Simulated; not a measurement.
**Property card for Ta**

Ta:
```
Ta
1.0
   -1.64281     1.64281     1.64281
    1.64281    -1.64281     1.64281
    1.64281     1.64281    -1.64281
Ta
1
Direct
  0.00000   0.00000   0.00000
```

Space group Im-3m (No. 229), bcc (W type); conventional cell a = b = c = 3.286 Å, α = β = γ = 90.00°.

Method: the unnamed program at the PBE+D3(BJ) level (PAW). Geometry: relaxed at this level of theory. Other levels are named where they apply.

### Cell and energy

- Volume per atom = 17.73 Å³
- Density = 16.94 g/cm³

### Electronic structure

Electronic character: metallic (no gap)
Density of states at the Fermi level: 1.3 states/eV per atom (mean over ±0.08 eV)

### Mechanics

* **Bulk modulus (Birch–Murnaghan fit)**: 208 GPa
* **Pressure derivative B′**: 4.0
* **Elastic constants (relaxed ions, GPa)**: C11 = 284, C12 = 167, C44 = 79.8
* **Mechanical stability**: stable (all eigenvalues of C positive)
* **Hill bulk and shear moduli**: 206 and 70.4 GPa
* **Young's modulus**: 190 GPa
* **Poisson's ratio**: 0.35
* **Debye temperature from the elastic constants**: 262 K

Measured values beside these (the calculation is for a static lattice, so differences also hold thermal and zero-point effects unless the basis says static lattice):

| quantity | measured | PBE+D3(BJ) | basis and source |
|---|---|---|---|
| a (Å) | 3.299 | 3.286 | static lattice; 0 K; static lattice: zero-point anharmonic expansion removed; as given in Daniel Mejia-Rodriguez, S. B. Trickey, Physical review. B. (2018), arXiv:1807.09216 |
| B₀ (GPa) | 198 | 208 | static lattice; 0 K; corrected for temperature and zero-point phonon effects; as given in H. Levämäki, M. P. J. Punkkinen, K. Kokko et al., Physical Review B (2014), arXiv:1402.3671 |
| C11 (GPa) | 266 | 284 | 0 K or low temperature; 0 K; extrapolated to 0 K; zero-point effects included; as given in Rui Wang, Xiaoxiao Ma, Linfeng Zhang et al., Physical Review Materials (2022), arXiv:2209.12322 |
| C12 (GPa) | 158 | 167 | 0 K or low temperature; 0 K; extrapolated to 0 K; zero-point effects included; as given in Rui Wang, Xiaoxiao Ma, Linfeng Zhang et al., Physical Review Materials (2022), arXiv:2209.12322 |
| C44 (GPa) | 87.4 | 79.8 | 0 K or low temperature; 0 K; extrapolated to 0 K; zero-point effects included; as given in Rui Wang, Xiaoxiao Ma, Linfeng Zhang et al., Physical Review Materials (2022), arXiv:2209.12322 |

The cell was relaxed with PBE+D3(BJ) under the symmetry of its start. No spin polarisation was allowed. The pairwise dispersion correction was not fitted to metals. As this level gives no gap, shear constants depend on the k-mesh and smearing (Fermi–Dirac, 0.1 eV here). Spin–orbit coupling is left out wherever it is not named.

Potentials: the later of the program's two PAW sets.
